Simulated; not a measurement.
We consider cuprite Ag₂O, described by r²SCAN-D4 (PAW).

Numerical settings: plane-wave cutoff 560 eV, 8×8×8 k mesh, Fermi–Dirac smearing 0.01 eV, no spin polarisation, scalar-relativistic PAW data made under PBE.

The direct gap at Γ against volume; x = 100 ln(V/17.694 Å³). One gap is withheld.

| V (Å³/atom) | x | gap (eV) |
|---|---|---|
| 16.633 | -6.18 | ? |
| 16.986 | -4.08 | 0.326 |
| 17.340 | -2.02 | 0.291 |
| 17.694 | 0.00 | 0.260 |
| 18.048 | 1.98 | 0.231 |
| 18.402 | 3.92 | 0.205 |
| 18.756 | 5.83 | 0.181 |

Fit a straight line to the rows shown, give the volume deformation potential and predict the withheld gap.

Means of the 6 rows: x̄ = 0.938, ȳ = 0.2490 eV. Σ(x − x̄)(y − ȳ) = -1.0036 and Σ(x − x̄)² = 68.720, so the slope is -0.0146 eV per unit of x, and dE_g/d ln V = -1.5 eV. At x = -6.18: 0.2490 + (-0.0146) × (-6.18 − (0.938)) = 0.353 eV. The run gives 0.363 eV, 0.010 eV above the line, as the curve bends the same way over all rows.

Measured, for comparison: band gap 1.2 eV (temperature not stated, no zero-point or thermal correction, photoconductivity; as tabulated in He and Franchini (2017), arXiv:1706.08159).

Spin–orbit coupling is not included.
